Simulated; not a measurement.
# AlH₄+ (singlet): one geometry, many settings at distance Al1–H5 = 1.882 Å

Aim: run AlH₄+ (singlet) at one geometry under a spread of methods and options, and see what each costs and gives.

Method: the settings change from run to run; program: unnamed code, Gaussian basis.

47 further runs of the same task are left out: 33 for a known fault of the program, 9 that didn't finish, 5 set aside as unsound or not needed.

### Step 1. The system

The geometry derives from a PBE0/def2-TZVP stationary point (not a proven minimum). One bond is set to the value named and the two fragments are kept rigid.

5 atoms, charge 1, spin multiplicity 1.

Atoms are counted from 1 here; the program's logs count them from 0.

Bond lengths: Al1–H4 1.552 Å, Al1–H5 1.882 Å, H2–H3 0.770 Å. Angles: H4–Al1–H5 164.0°.

### Step 2. CASSCF(4,3)/cc-pVDZ

File in.yaml:

```yaml
crystal:
  periodic: [false, false, false]
  atoms:
    - {symbol: Al, position_ang: [0.000000, 0.010619, -0.117126]}
    - {symbol: H, position_ang: [0.000000, -0.374174, 1.923924]}
    - {symbol: H, position_ang: [0.000000, 0.395412, 1.923924]}
    - {symbol: H, position_ang: [-0.000002, 1.547554, -0.333277]}
    - {symbol: H, position_ang: [0.000002, -1.853041, -0.379228]}
basis:
  gaussian: {orbitals: cc-pVDZ}
total_charge: 1
correlation: {active_space: {window: {electrons: 4, orbitals: 3}}}
```

On the command line:

```console
dft run in.yaml --threads 1 --pin off --events-out ev --progress --plain --max-ram 2393MiB
```

Output:

```text
Functional definition: HF
  name "HF"
  cite "Fock, Z. Phys. 61, 126 (1930) doi:10.1007/BF01340294"
  parent pbe
  exchange = exact_x
  correlation = 0
350 factors; integrals over basis functions are off by at most 1.6e-3 eV
mean field evaluation 1: about -6636.2216 eV, gradient 8.3e0 eV
mean field evaluation 2: about -6636.2217 eV, gradient 8.3e0 eV
mean field evaluation 4: about -6636.6824 eV, gradient 2.1e-1 eV
mean field evaluation 8: about -6636.6828 eV, gradient 2.7e-4 eV
mean field -6636.68284787 eV, -243.8935961538 hartree, gradient 2.3e-6 eV, S^2 0.000000; 0 other end points of the search recorded, 0 dependent functions left out
reference -6636.68284787 eV, -243.8935961538 hartree; 8, 8 occupied and 30, 30 virtual orbitals, 350 factors
state -6637.28722523 eV, -243.9158066124 hartree
Total energy: -6637.28722523 eV, -243.9158066124 hartree
```

Wall time 0.3 s (1 thread of Arm Neoverse V2, shared host).

From the report: 9 determinants; active occupations 2.00, 1.94, 0.06.

### Step 3. MP2 on RHF/def2-SVPD

Edit in.yaml of step 2 so:

```diff
@@ -9,4 +9,7 @@
 basis:
-  gaussian: {orbitals: cc-pVDZ}
+  gaussian: {orbitals: def2-SVPD}
 total_charge: 1
-correlation: {active_space: {window: {electrons: 4, orbitals: 3}}}
+magnetization: {spin_polarized: false}
+correlation: {method: mp2, electrons: all}
+accuracy: high
+output: {forces: true}
```

The command is unchanged.

Output, shortened:

```text
Functional definition: HF
  name "HF"
  cite "Fock, Z. Phys. 61, 126 (1930) doi:10.1007/BF01340294"
  parent pbe
[...]
1075 factors; integrals over basis functions are off by at most 3.7e-9 eV
[...]
mean field -6634.61580541 eV, -243.8176337448 hartree, gradient 1.7e-8 eV, S^2 0.000000; 0 other end points of the search recorded, 0 dependent functions left out
reference -6634.61580541 eV, -243.8176337448 hartree; 8, 8 occupied and 48, 48 virtual orbitals, 1075 factors
second order -2.54171244 eV of doubles, -0.00000000 eV of singles
[...]
Total energy: -6637.15751785 eV, -243.9110399540 hartree
Atom 0 at     0.000000     0.010619    -0.117126 Å, force     0.000003    -2.846023    -0.417390 eV/Å
Atom 1 at     0.000000    -0.374174     1.923924 Å, force     0.000000    -0.048885    -0.011158 eV/Å
Atom 2 at     0.000000     0.395412     1.923924 Å, force    -0.000000     0.049462     0.025545 eV/Å
Atom 3 at    -0.000002     1.547554    -0.333277 Å, force     0.000000    -0.132464    -0.004049 eV/Å
Atom 4 at     0.000002    -1.853041    -0.379228 Å, force    -0.000003     2.977911     0.407052 eV/Å
Dipole moment:    -0.000000     0.018961     0.223004 e Å
```

Run time: 0.96 s. Hardware: 1 thread of Arm Neoverse V2, shared host.

### Step 4. CCSD(T) on UHF/cc-pVDZ

Edit in.yaml of step 3 so:

```diff
@@ -9,7 +9,6 @@
 basis:
-  gaussian: {orbitals: def2-SVPD}
+  gaussian: {orbitals: cc-pVDZ}
 total_charge: 1
-magnetization: {spin_polarized: false}
-correlation: {method: mp2, electrons: all}
-accuracy: high
-output: {forces: true}
+magnetization: {spin_polarized: true, initial_magnetization: 0}
+correlation: {method: ccsd_t, electrons: outside_noble_gas}
+scf: {lower_state_search: off}
```

Launched as before.

Output, shortened:

```text
Functional definition: HF
  name "HF"
  cite "Fock, Z. Phys. 61, 126 (1930) doi:10.1007/BF01340294"
  parent pbe
[...]
350 factors; integrals over basis functions are off by at most 1.6e-3 eV
[...]
mean field -6636.68284787 eV, -243.8935961538 hartree, gradient 7.2e-6 eV, S^2 0.000000; 0 other end points of the search recorded, 0 dependent functions left out
5 core orbitals not correlated: weight in the atoms' cores, before any rotation towards them, 1.000 or more for the frozen orbitals, at most 0.000 for the correlated occupied ones
reference -6636.68284787 eV, -243.8935961538 hartree; 3, 3 occupied and 30, 30 virtual orbitals, 350 factors
second order -2.20790474 eV of doubles, -0.00000000 eV of singles
cycle   1  -2.71264744 eV  change   -5.0e-1 eV  update   5.7e-2
[...]
cycle   9  -2.94730689 eV  change    7.2e-6 eV  update   4.6e-6
perturbative correction -0.03096306 eV, -0.0011378713 hartree
Total energy: -6639.66111781 eV, -244.0030455556 hartree
Checks for a lower state left out: stability, starts, cluster_reference, orbital_swaps, neighbouring_geometries, increment
```

Run time: 0.33 s. Hardware: 1 thread of Arm Neoverse V2, shared host.

From the report: ⟨S²⟩ of the determinant 0.000 (pure singlet: 0.00); correlation -2.9783 eV; T1 0.012; largest double amplitude 0.11.

### Step 5. BCCD/def2-mTZVP

Edit in.yaml of step 4 so:

```diff
@@ -9,6 +9,8 @@
 basis:
-  gaussian: {orbitals: cc-pVDZ}
+  gaussian: {orbitals: def2-mTZVP, point_charges: [{charge: 1.00, position_ang: [3.864, 0.777, -0.175]}]}
 total_charge: 1
 magnetization: {spin_polarized: true, initial_magnetization: 0}
-correlation: {method: ccsd_t, electrons: outside_noble_gas}
-scf: {lower_state_search: off}
+hamiltonian: {xc: {name: PBE}}
+correlation: {method: bccd, electrons: outside_noble_gas, diis_vectors: 12}
+scf: {lower_state_search: light}
+output: {forces: true}
```

Launched as before.

Output, shortened:

```text
Functional definition: PBE
  name "PBE"
  cite "Perdew, Burke & Ernzerhof, Phys. Rev. Lett. 77, 3865 (1996) doi:10.1103/PhysRevLett.77.3865"
  parent pbe
[...]
340 factors; integrals over basis functions are off by at most 1.5e-3 eV
[...]
mean field -6644.36858728 eV, -244.1760418679 hartree, gradient 2.9e-6 eV, S^2 0.000000; 0 other end points of the search recorded, 0 dependent functions left out
5 core orbitals not correlated: weight in the atoms' cores, before any rotation towards them, 1.000 or more for the frozen orbitals, at most 0.000 for the correlated occupied ones
reference -6632.46632631 eV, -243.7386418448 hartree; 3, 3 occupied and 26, 26 virtual orbitals, 340 factors
second order -1.76442535 eV of doubles, -0.20655773 eV of singles
cycle   1  -2.33969063 eV  change   -3.7e-1 eV  update   5.5e-2
[...]
cycle  11  -2.55408459 eV  change   -7.2e-7 eV  update   1.2e-6
[...]
Total energy: -6635.02041091 eV, -243.8325027224 hartree
Atom 0 at     0.000000     0.010619    -0.117126 Å, force    -1.110907    -2.895689    -0.403790 eV/Å
Atom 1 at     0.000000    -0.374174     1.923924 Å, force    -0.038521     0.141794     0.092290 eV/Å
Atom 2 at     0.000000     0.395412     1.923924 Å, force    -0.053490    -0.137650     0.092024 eV/Å
Atom 3 at    -0.000002     1.547554    -0.333277 Å, force     0.224766     0.232634    -0.021350 eV/Å
Atom 4 at     0.000002    -1.853041    -0.379228 Å, force     0.131533     2.466524     0.323603 eV/Å
Dipole moment:    -0.145349    -0.044605     0.186830 e Å
```

It took 1.9 s on 1 thread of Arm Neoverse V2, shared host.

From the report: ⟨S²⟩ of the determinant 0.000 (pure singlet: 0.00); correlation -2.5541 eV; largest double amplitude 0.10.

### Step 6. BCCD on UHF/6-31++G**

File in.yaml:

```yaml
crystal:
  periodic: [false, false, false]
  atoms:
    - {symbol: Al, position_ang: [0.000000, 0.010619, -0.117126]}
    - {symbol: H, position_ang: [0.000000, -0.374174, 1.923924]}
    - {symbol: H, position_ang: [0.000000, 0.395412, 1.923924]}
    - {symbol: H, position_ang: [-0.000002, 1.547554, -0.333277]}
    - {symbol: H, position_ang: [0.000002, -1.853041, -0.379228]}
basis:
  gaussian: {orbitals: "6-31++G**"}
total_charge: 1
magnetization: {spin_polarized: true, initial_magnetization: 0}
correlation: {method: bccd, electrons: outside_noble_gas, diis_vectors: 4}
```

The command is unchanged.

Output, shortened:

```text
Functional definition: HF
  name "HF"
  cite "Fock, Z. Phys. 61, 126 (1930) doi:10.1007/BF01340294"
  parent pbe
[...]
405 factors; integrals over basis functions are off by at most 1.5e-3 eV
[...]
mean field -6636.29016680 eV, -243.8791653909 hartree, gradient 2.4e-6 eV, S^2 0.000000; 0 other end points of the search recorded, 0 dependent functions left out
5 core orbitals not correlated: weight in the atoms' cores, before any rotation towards them, 1.000 or more for the frozen orbitals, at most 0.000 for the correlated occupied ones
reference -6636.29016680 eV, -243.8791653909 hartree; 3, 3 occupied and 39, 39 virtual orbitals, 405 factors
second order -2.13884913 eV of doubles, -0.00000000 eV of singles
cycle   1  -2.58193621 eV  change   -4.4e-1 eV  update   5.5e-2
[...]
cycle   9  -2.79263211 eV  change   -1.2e-6 eV  update   5.2e-6
Total energy: -6639.08279890 eV, -243.9817927278 hartree
```

Run time: 0.57 s. Hardware: 1 thread of Arm Neoverse V2, shared host.

From the report: ⟨S²⟩ of the determinant 0.000 (pure singlet: 0.00); correlation -2.7926 eV; largest double amplitude 0.10.

### Step 7. CCSDT(Q) on RHF/cc-pVDZ

Edit in.yaml of step 6 so:

```diff
@@ -9,5 +9,5 @@
 basis:
-  gaussian: {orbitals: "6-31++G**"}
+  gaussian: {orbitals: cc-pVDZ}
 total_charge: 1
-magnetization: {spin_polarized: true, initial_magnetization: 0}
-correlation: {method: bccd, electrons: outside_noble_gas, diis_vectors: 4}
+magnetization: {spin_polarized: false}
+correlation: {method: ccsdt_q, electrons: valence}
```

Same command.

Output, shortened:

```text
Functional definition: HF
  name "HF"
  cite "Fock, Z. Phys. 61, 126 (1930) doi:10.1007/BF01340294"
  parent pbe
[...]
699 factors; integrals over basis functions are off by at most 2.4e-7 eV
[...]
mean field -6636.68285731 eV, -243.8935965010 hartree, gradient 2.3e-6 eV, S^2 0.000000; 0 other end points of the search recorded, 0 dependent functions left out
5 core orbitals not correlated: weight in the atoms' cores, before any rotation towards them, 1.000 or more for the frozen orbitals, at most 0.000 for the correlated occupied ones
reference -6636.68285731 eV, -243.8935965010 hartree; 3, 3 occupied and 30, 30 virtual orbitals, 699 factors
second order -2.20796383 eV of doubles, -0.00000000 eV of singles
cycle   1  -2.71265256 eV  change   -5.0e-1 eV  update   5.9e-2
[...]
cycle  12  -2.98942503 eV  change   -8.0e-8 eV  update   4.3e-7
perturbative correction -0.00104387 eV, -0.0000383613 hartree
Total energy: -6639.67332621 eV, -244.0034942061 hartree
```

It took 1 s on 1 thread of Arm Neoverse V2, shared host.

From the report: correlation -2.9905 eV; T1 0.012; largest double amplitude 0.11.

### Step 8. BCCD on RHF/def2-mTZVP

Edit in.yaml of step 7 so:

```diff
@@ -9,5 +9,6 @@
 basis:
-  gaussian: {orbitals: cc-pVDZ}
+  gaussian: {orbitals: def2-mTZVP, fitting: {mean_field: def2-universal-jkfit}, point_charges: [{charge: -1.00, position_ang: [4.581, -0.986, -0.116]}]}
 total_charge: 1
 magnetization: {spin_polarized: false}
-correlation: {method: ccsdt_q, electrons: valence}
+correlation: {method: bccd, electrons: all}
+scf: {lower_state_search: full}
```

Same command.

Output, shortened:

```text
Functional definition: HF
  name "HF"
  cite "Fock, Z. Phys. 61, 126 (1930) doi:10.1007/BF01340294"
  parent pbe
[...]
200 factors; integrals over basis functions are off by at most 8.9e-1 eV
[...]
mean field -6639.56851621 eV, -243.9996425096 hartree, gradient 2.0e-6 eV, S^2 0.000000; 0 other end points of the search recorded, 0 dependent functions left out
reference -6639.56851621 eV, -243.9996425096 hartree; 8, 8 occupied and 26, 26 virtual orbitals, 200 factors
second order -3.54340775 eV of doubles, -0.00000000 eV of singles
cycle   1  -3.97973779 eV  change   -4.4e-1 eV  update   6.1e-2
[...]
cycle   9  -4.23922266 eV  change    1.3e-6 eV  update   5.7e-6
Total energy: -6643.80773887 eV, -244.1554310688 hartree
```

Run time: 0.21 s. Hardware: 1 thread of Arm Neoverse V2, shared host.

From the report: correlation -4.2392 eV; largest double amplitude 0.09.

### Step 9. NEVPT2(4,3)/cc-pVDZ

File in.yaml:

```yaml
crystal:
  periodic: [false, false, false]
  atoms:
    - {symbol: Al, position_ang: [0.000000, 0.010619, -0.117126]}
    - {symbol: H, position_ang: [0.000000, -0.374174, 1.923924]}
    - {symbol: H, position_ang: [0.000000, 0.395412, 1.923924]}
    - {symbol: H, position_ang: [-0.000002, 1.547554, -0.333277]}
    - {symbol: H, position_ang: [0.000002, -1.853041, -0.379228]}
basis:
  gaussian: {orbitals: cc-pVDZ}
total_charge: 1
correlation: {method: sc_nevpt2, electrons: outside_noble_gas, active_space: {window: {electrons: 4, orbitals: 3}}}
```

The command is unchanged.

Output, shortened:

```text
Functional definition: HF
  name "HF"
  cite "Fock, Z. Phys. 61, 126 (1930) doi:10.1007/BF01340294"
  parent pbe
[...]
350 factors; integrals over basis functions are off by at most 1.6e-3 eV
[...]
mean field -6636.68284787 eV, -243.8935961538 hartree, gradient 2.3e-6 eV, S^2 0.000000; 0 other end points of the search recorded, 0 dependent functions left out
reference -6636.68284787 eV, -243.8935961538 hartree; 8, 8 occupied and 30, 30 virtual orbitals, 350 factors
state -6637.28715485 eV, -243.9158040260 hartree
state -6637.28715485 eV, -243.9158040260 hartree; corrected -6638.89487461 eV, -243.9748866372 hartree
state -6637.11248341 eV, -243.9093849688 hartree
state -6637.11248341 eV, -243.9093849688 hartree; corrected -6638.78035137 eV, -243.9706779859 hartree
state -6637.28715485 eV, -243.9158040260 hartree; corrected -6638.89487461 eV, -243.9748866372 hartree
Total energy: -6638.89487461 eV, -243.9748866372 hartree
```

Wall time 0.48 s (1 thread of Arm Neoverse V2, shared host).

From the report: 9 determinants; active occupations 2.00, 1.94, 0.06.

### Step 10. CISDT/def2-mTZVP

Edit in.yaml of step 9 so:

```diff
@@ -9,4 +9,5 @@
 basis:
-  gaussian: {orbitals: cc-pVDZ}
+  gaussian: {orbitals: def2-mTZVP}
 total_charge: 1
-correlation: {method: sc_nevpt2, electrons: outside_noble_gas, active_space: {window: {electrons: 4, orbitals: 3}}}
+correlation: {active_space: {ras: {orbitals: [3, 0, 26], electrons: 6, max_holes: 3, max_particles: 3}, fixed_orbitals: true}}
+output: {forces: true}
```

The command is unchanged.

Output, shortened:

```text
Functional definition: HF
  name "HF"
  cite "Fock, Z. Phys. 61, 126 (1930) doi:10.1007/BF01340294"
  parent pbe
[...]
340 factors; integrals over basis functions are off by at most 1.5e-3 eV
[...]
mean field -6636.45246544 eV, -243.8851297558 hartree, gradient 1.0e-6 eV, S^2 0.000000; 0 other end points of the search recorded, 0 dependent functions left out
reference -6636.45246544 eV, -243.8851297558 hartree; 8, 8 occupied and 26, 26 virtual orbitals, 340 factors
state -6638.66036284 eV, -243.9662684889 hartree
[...]
Total energy: -6638.66036284 eV, -243.9662684889 hartree
Atom 0 at     0.000000     0.010619    -0.117126 Å, force     0.000003    -2.729139    -0.522435 eV/Å
Atom 1 at     0.000000    -0.374174     1.923924 Å, force    -0.000000     0.253173     0.074957 eV/Å
Atom 2 at     0.000000     0.395412     1.923924 Å, force     0.000000    -0.239601     0.101800 eV/Å
Atom 3 at    -0.000002     1.547554    -0.333277 Å, force    -0.000000     0.124049    -0.013074 eV/Å
Atom 4 at     0.000002    -1.853041    -0.379228 Å, force    -0.000003     2.591519     0.358752 eV/Å
Dipole moment:    -0.000000     0.018480     0.181279 e Å
```

Wall time 0.75 s (1 thread of Arm Neoverse V2, shared host).

From the report: 101,331 determinants.

### Step 11. All runs side by side

Where basis and cores are those of an earlier FCI/cc-pVDZ run (-6639.6737 eV), and the state is the same kind, the miss against it is given.

| level | correlated | functions | energy (eV) | from FCI (meV) | time |
| --- | --- | --- | --- | --- | --- |
| CASSCF(4,3)/cc-pVDZ |  | 38 | -6637.2872 | 2386.5 | 0.3 s |
| MP2 on RHF/def2-SVPD | all | 56 | -6637.1575 |  | 0.96 s |
| CCSD(T) on UHF/cc-pVDZ | outside noble gas | 38 | -6639.6611 | 12.6 | 0.33 s |
| BCCD/def2-mTZVP (beside a point charge, on PBE orbitals) | outside noble gas | 34 | -6635.0204 |  | 1.9 s |
| BCCD on UHF/6-31++G** | outside noble gas | 47 | -6639.0828 |  | 0.57 s |
| CCSDT(Q) on RHF/cc-pVDZ | valence | 38 | -6639.6733 | 0.4 | 1 s |
| BCCD on RHF/def2-mTZVP (beside a point charge) | all | 34 | -6643.8077 |  | 0.21 s |
| NEVPT2(4,3)/cc-pVDZ | outside noble gas | 38 | -6638.8949 | 778.9 | 0.48 s |
| CISDT/def2-mTZVP | valence | 34 | -6638.6604 |  | 0.75 s |

### Step 12. What came out

| quantity | value |
| --- | --- |
| runs | 9 |
| quickest | BCCD on RHF/def2-mTZVP (beside a point charge), 0.21 s |
| slowest | BCCD/def2-mTZVP (beside a point charge, on PBE orbitals), 1.9 s |

In words: Total energies in different bases, with other cores or another treatment of relativity can't be set against each other. BCCD/def2-mTZVP (beside a point charge, on PBE orbitals) took 9 times as long as BCCD on RHF/def2-mTZVP (beside a point charge); the jobs differ in more than the method. Among the correlated runs with a miss given, it spans +0 to +779 meV. Hartree-Fock, CASSCF and CASCI lack dynamic correlation by design.
